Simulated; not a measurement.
# B₂H₃Cl: one molecule under many settings

Aim: run B₂H₃Cl under a spread of inputs, and see what each costs and gives.

Computed with an electronic-structure code, Gaussian basis. Level: the settings change from run to run.

1 further run of the same task is left out (it didn't finish).

## Step 1: The relaxed structure

An earlier PBE0-D4 in a triple-zeta def2 set relaxation fixed the geometry.

SMILES `BBCl`, 6 atoms, charge 0, spin multiplicity 1.

Atoms are counted from 1 here; the program's logs count them from 0.

Bond lengths: B1–B2 1.654 Å, B1–H4 1.198 Å, B1–H5 1.198 Å, B2–Cl3 1.753 Å, B2–H6 1.196 Å. Angles: B2–B1–H4 121.7°, B2–B1–H5 121.6°, H4–B1–H5 116.7°, B1–B2–Cl3 117.9°, B1–B2–H6 126.1°, Cl3–B2–H6 116.1°.

Geometry (Å):

```xyz
6
charge 0, multiplicity 1
B    -0.2940    0.0246   -0.8304
B     0.3908   -0.1742    0.6618
Cl   -0.2082    0.8180    1.9768
H     0.1357    0.8179   -1.6191
H    -1.2504   -0.6110   -1.1727
H     1.2681   -0.9394    0.9376
```

## Step 2: RPBE/6-31++G**

in.yaml

```yaml
crystal:
  periodic: [false, false, false]
  atoms:
    - {symbol: B, position_ang: [-0.293967, 0.024628, -0.830417]}
    - {symbol: B, position_ang: [0.390789, -0.174245, 0.661772]}
    - {symbol: Cl, position_ang: [-0.208209, 0.817989, 1.976811]}
    - {symbol: H, position_ang: [0.135724, 0.817858, -1.619109]}
    - {symbol: H, position_ang: [-1.250426, -0.610958, -1.172709]}
    - {symbol: H, position_ang: [1.268089, -0.939371, 0.937552]}
basis:
  gaussian: {orbitals: "6-31++G**"}
hamiltonian: {xc: {name: RPBE}}
output: {forces: true}
```

On the command line:

```
dft run in.yaml --threads 2 --pin off --events-out ev --progress --plain --max-ram 4352MiB
```

Output:

```text
Functional definition: RPBE
  name "RPBE"
  cite "Hammer, Hansen & Nørskov, Phys. Rev. B 59, 7413 (1999) doi:10.1103/PhysRevB.59.7413"
  cite "Perdew, Burke & Ernzerhof, Phys. Rev. Lett. 77, 3865 (1996) doi:10.1103/PhysRevLett.77.3865"
  parameter kappa = 0.804
  parameter beta = 0.06672455060314922
  exchange = rpbe_x(kappa = kappa, mu = beta*pi^2/3)
  correlation = pbe_c(beta = beta)
778 factors; their error is unknown
mean field evaluation 1: about -13917.0357 eV, gradient 3.9e1 eV
mean field evaluation 2: about -13913.1094 eV, gradient 5.2e1 eV
mean field evaluation 4: about -13922.3683 eV, gradient 2.4e0 eV
mean field evaluation 8: about -13922.3377 eV, gradient 3.4e-2 eV
mean field -13922.33772577 eV, -511.6364745227 hartree, gradient 5.4e-5 eV, S^2 0.000000; 0 other end points of the search recorded, 0 dependent functions left out
the calculation of the forces begins
reference -13922.33780419 eV, -511.6364774044 hartree; 15, 15 occupied and 64, 64 virtual orbitals, 778 factors
Total energy: -13922.33780419 eV, -511.6364774044 hartree
Atom 0 at    -0.293967     0.024628    -0.830417 Å, force     0.009034    -0.022777    -0.038075 eV/Å
Atom 1 at     0.390789    -0.174245     0.661772 Å, force     0.139586    -0.215573    -0.266357 eV/Å
Atom 2 at    -0.208209     0.817989     1.976811 Å, force    -0.209125     0.370681     0.539051 eV/Å
Atom 3 at     0.135724     0.817858    -1.619109 Å, force     0.072832     0.167994    -0.198688 eV/Å
Atom 4 at    -1.250426    -0.610958    -1.172709 Å, force    -0.213421    -0.126527    -0.107217 eV/Å
Atom 5 at     1.268089    -0.939371     0.937552 Å, force     0.201094    -0.173799     0.071286 eV/Å
Dipole moment:     0.038890    -0.081329    -0.139433 e Å
```

Wall time 0.95 s (2 threads of Arm Neoverse V1, shared host).

Largest force 0.687 eV/Å, dipole 0.80 D.

## Step 3: RPA/aug-cc-pVDZ

This run has multiplicity 3.

in.yaml, as its differences from that of step 2:

```diff
@@ -10,4 +10,5 @@
 basis:
-  gaussian: {orbitals: "6-31++G**"}
-hamiltonian: {xc: {name: RPBE}}
-output: {forces: true}
+  gaussian: {orbitals: aug-cc-pVDZ}
+magnetization: {spin_polarized: true, initial_magnetization: 2}
+hamiltonian: {xc: {name: HF}}
+correlation: {method: rpa}
```

The command is unchanged.

Output:

```text
Functional definition: HF
  name "HF"
  cite "Fock, Z. Phys. 61, 126 (1930) doi:10.1007/BF01340294"
  parent pbe
  exchange = exact_x
  correlation = 0
975 factors; integrals over basis functions are off by at most 5.0e-4 eV
mean field evaluation 1: about -13888.1059 eV, gradient 1.4e1 eV
mean field evaluation 2: about -13888.1053 eV, gradient 1.4e1 eV
mean field evaluation 4: about -13890.2113 eV, gradient 2.4e0 eV
mean field evaluation 8: about -13890.4829 eV, gradient 1.7e-1 eV
mean field evaluation 16: about -13890.4752 eV, gradient 9.0e-1 eV
mean field -13890.48387486 eV, -510.4658670929 hartree, gradient 3.2e-6 eV, S^2 2.016041; 5 other end points of the search recorded, 0 dependent functions left out
7 core orbitals not correlated: weight in the atoms' cores, before any rotation towards them, 1.000 or more for the frozen orbitals, at most 0.000 for the correlated occupied ones
reference -13890.48387486 eV, -510.4658670929 hartree; 9, 7 occupied and 84, 86 virtual orbitals, 975 factors
Total energy: -13900.87434793 eV, -510.8477099355 hartree
```

It took 2.2 s on 2 threads of Arm Neoverse V1, shared host.

⟨S²⟩ 2.016.

## Step 4: CAM-B3LYP/6-31G

Options: a point charge of -1.00 e beside it, relativity set to none, the search for lower states set to off.

in.yaml, as its differences from that of step 3:

```diff
@@ -10,5 +10,5 @@
 basis:
-  gaussian: {orbitals: aug-cc-pVDZ}
-magnetization: {spin_polarized: true, initial_magnetization: 2}
-hamiltonian: {xc: {name: HF}}
-correlation: {method: rpa}
+  gaussian: {orbitals: 6-31G, point_charges: [{charge: -1.00, position_ang: [6.089, -0.040, 0.704]}]}
+hamiltonian: {xc: {name: CAM-B3LYP}, pseudopotentials: {relativity: none}}
+scf: {lower_state_search: off}
+output: {forces: true}
```

Launched as before.

Output, cut to the lines that bear on the results:

```text
Functional definition: CAM-B3LYP
  name "CAM-B3LYP"
  cite "Yanai, Tew & Handy, Chem. Phys. Lett. 393, 51 (2004) doi:10.1016/j.cplett.2004.06.011"
  cite "Iikura, Tsuneda, Yanai & Hirao, J. Chem. Phys. 115, 3540 (2001) doi:10.1063/1.1383587"
  cite "Becke, Phys. Rev. A 38, 3098 (1988) doi:10.1103/PhysRevA.38.3098"
  cite "Lee, Yang & Parr, Phys. Rev. B 37, 785 (1988) doi:10.1103/PhysRevB.37.785"
  cite "Vosko, Wilk & Nusair, Can. J. Phys. 58, 1200 (1980) doi:10.1139/p80-159"
[...]
  # Exact exchange under (alpha + beta erf(omega r))/r, Becke's under what is left of 1/r.
[...]
488 factors; integrals over basis functions are off by at most 2.2e-4 eV
193 factors; integrals over basis functions are off by at most 4.2e-6 eV
[...]
mean field -13921.62942970 eV, -511.6104451222 hartree, gradient 6.7e-6 eV, S^2 0.000000; 0 other end points of the search recorded, 0 dependent functions left out
[...]
reference -13921.62953115 eV, -511.6104488502 hartree; 15, 15 occupied and 22, 22 virtual orbitals, 488 factors
Total energy: -13921.62953115 eV, -511.6104488502 hartree
Atom 0 at    -0.293967     0.024628    -0.830417 Å, force     0.093486    -0.051990    -0.060083 eV/Å
Atom 1 at     0.390789    -0.174245     0.661772 Å, force     0.682879    -0.816559    -1.028800 eV/Å
Atom 2 at    -0.208209     0.817989     1.976811 Å, force    -0.515990     0.796502     1.149510 eV/Å
Atom 3 at     0.135724     0.817858    -1.619109 Å, force    -0.032319    -0.032720     0.040644 eV/Å
Atom 4 at    -1.250426    -0.610958    -1.172709 Å, force    -0.011305     0.001898    -0.018336 eV/Å
Atom 5 at     1.268089    -0.939371     0.937552 Å, force    -0.186621     0.110285    -0.067193 eV/Å
Dipole moment:     0.172835    -0.167333    -0.236046 e Å
Checks for a lower state left out: stability, starts, cluster_reference, orbital_swaps, neighbouring_geometries, increment
```

It took 0.6 s on 2 threads of Arm Neoverse V1, shared host.

Largest force 1.491 eV/Å, dipole 1.62 D.

## Step 5: wPBEh/cc-pVTZ-DK

Set apart from the defaults: finite nuclei.

in.yaml, as its differences from that of step 4:

```diff
@@ -10,5 +10,4 @@
 basis:
-  gaussian: {orbitals: 6-31G, point_charges: [{charge: -1.00, position_ang: [6.089, -0.040, 0.704]}]}
-hamiltonian: {xc: {name: CAM-B3LYP}, pseudopotentials: {relativity: none}}
-scf: {lower_state_search: off}
+  gaussian: {orbitals: cc-pVTZ-DK, nuclear_model: gaussian}
+hamiltonian: {xc: {name: wPBEh}}
 output: {forces: true}
```

Same command.

Output, cut to the lines that bear on the results:

```text
Functional definition: wPBEh
  name "wPBEh"
  cite "Heyd, Scuseria & Ernzerhof, J. Chem. Phys. 118, 8207 (2003) doi:10.1063/1.1564060"
  cite "Krukau, Vydrov, Izmaylov & Scuseria, J. Chem. Phys. 125, 224106 (2006) doi:10.1063/1.2404663"
  cite "Heyd & Scuseria, J. Chem. Phys. 120, 7274 (2004) doi:10.1063/1.1668634"
  cite "Ernzerhof & Perdew, J. Chem. Phys. 109, 3313 (1998) doi:10.1063/1.476928"
  cite "Perdew, Burke & Ernzerhof, Phys. Rev. Lett. 77, 3865 (1996) doi:10.1103/PhysRevLett.77.3865"
  parent pbe
[...]
912 factors; their error is unknown
73 factors; integrals over basis functions are off by at most 3.9e-7 eV
[...]
mean field -13958.06417794 eV, -512.9493974237 hartree, gradient 2.5e-5 eV, S^2 0.000000; 0 other end points of the search recorded, 0 dependent functions left out
[...]
reference -13958.06421520 eV, -512.9493987927 hartree; 15, 15 occupied and 121, 121 virtual orbitals, 912 factors
Total energy: -13958.06421520 eV, -512.9493987927 hartree
Relativity: scalar
Atom 0 at    -0.293967     0.024628    -0.830417 Å, force    -0.007734     0.000449    -0.015159 eV/Å
Atom 1 at     0.390789    -0.174245     0.661772 Å, force     0.055138    -0.075334    -0.080537 eV/Å
Atom 2 at    -0.208209     0.817989     1.976811 Å, force    -0.031222     0.054394     0.079387 eV/Å
Atom 3 at     0.135724     0.817858    -1.619109 Å, force    -0.013337    -0.021785     0.016927 eV/Å
Atom 4 at    -1.250426    -0.610958    -1.172709 Å, force     0.024674     0.017957     0.003939 eV/Å
Atom 5 at     1.268089    -0.939371     0.937552 Å, force    -0.027520     0.024319    -0.004558 eV/Å
Dipole moment:     0.042136    -0.082387    -0.132736 e Å
```

Run time: 2.1 s. Hardware: 2 threads of Arm Neoverse V1, shared host.

Largest force 0.123 eV/Å, dipole 0.78 D.

## Step 6: rPW86-PBE/6-31G

Set apart from the defaults: atoms shaken by 0.08 Å, density fitting with cc-pVTZ-jkfit, a grid of angular degree 11, a point charge of -1.00 e beside it, relativity set to none, high accuracy.

in.yaml

```yaml
crystal:
  periodic: [false, false, false]
  atoms:
    - {symbol: B, position_ang: [-0.258641, 0.029186, -0.893616]}
    - {symbol: B, position_ang: [0.462732, -0.202761, 0.717003]}
    - {symbol: Cl, position_ang: [-0.240572, 1.000499, 2.065167]}
    - {symbol: H, position_ang: [0.173741, 0.823990, -1.578917]}
    - {symbol: H, position_ang: [-1.042755, -0.560015, -1.172069]}
    - {symbol: H, position_ang: [1.196608, -0.939696, 0.964097]}
basis:
  gaussian: {orbitals: 6-31G, fitting: {mean_field: cc-pVTZ-jkfit}, final_grid: {core_spheres: 5, valence_spheres: 4, degree: 11}, point_charges: [{charge: -1.00, position_ang: [3.893, 0.147, 0.033]}]}
hamiltonian: {xc: {name: rPW86-PBE}, pseudopotentials: {relativity: none}}
accuracy: high
output: {forces: true}
```

Launched as before.

Output, cut to the lines that bear on the results:

```text
Functional definition: rPW86-PBE
  name "rPW86-PBE"
  cite "Murray, Lee & Langreth, J. Chem. Theory Comput. 5, 2754 (2009) doi:10.1021/ct900365q"
  cite "Perdew, Burke & Ernzerhof, Phys. Rev. Lett. 77, 3865 (1996) doi:10.1103/PhysRevLett.77.3865"
  parent pbe
[...]
369 factors; integrals over basis functions are off by at most 4.2e-3 eV
[...]
mean field -13935.68421898 eV, -512.1269491017 hartree, gradient 1.5e-8 eV, S^2 0.000000; 0 other end points of the search recorded, 0 dependent functions left out
[...]
reference -13935.68422287 eV, -512.1269492444 hartree; 15, 15 occupied and 22, 22 virtual orbitals, 369 factors
Total energy: -13935.68422287 eV, -512.1269492444 hartree
Atom 0 at    -0.258641     0.029186    -0.893616 Å, force     5.328151     2.449982     4.805417 eV/Å
Atom 1 at     0.462732    -0.202761     0.717003 Å, force    -3.565253     3.790592    -2.504293 eV/Å
Atom 2 at    -0.240572     1.000499     2.065167 Å, force     0.409757    -0.807610    -0.611547 eV/Å
Atom 3 at     0.173741     0.823990    -1.578917 Å, force     0.662786     1.263578    -1.116354 eV/Å
Atom 4 at    -1.042755    -0.560015    -1.172069 Å, force    -5.362407    -3.940555    -2.040786 eV/Å
Atom 5 at     1.196608    -0.939696     0.964097 Å, force     2.774749    -2.699723     1.468093 eV/Å
Dipole moment:     0.322791    -0.303465    -0.358314 e Å
```

It took 0.3 s on 2 threads of Arm Neoverse V1, shared host.

Largest force 7.582 eV/Å, dipole 2.74 D.

(Part 1 of 2 ends here.)
